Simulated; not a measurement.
With the unnamed program at the r²SCAN level (PAW), Cs in the bcc (W type) structure (Im-3m) relaxes to a = 6.267 Å. Cs has 8 nearest neighbours from 5.43 Å (cubic).

Electronic character: metallic (no gap).

Measured, for comparison: a (Å) 6.039 [static lattice; 0 K; as given in Gábor I. Csonka, John P. Perdew, Adrienn Ruzsinszky et al., Physical Review B (2009), arXiv:0903.4037] against 6.267. The calculation is for a static lattice.

The r²SCAN relaxation kept the symmetry of its start. Scalar-relativistic: spin–orbit coupling is off unless named, which matters more the heavier the elements.

Potentials: the earlier of the program's two PAW sets. The files were generated under PBE; for other functionals the program regenerates the frozen cores, and for LDA and PBEsol the local potential too.
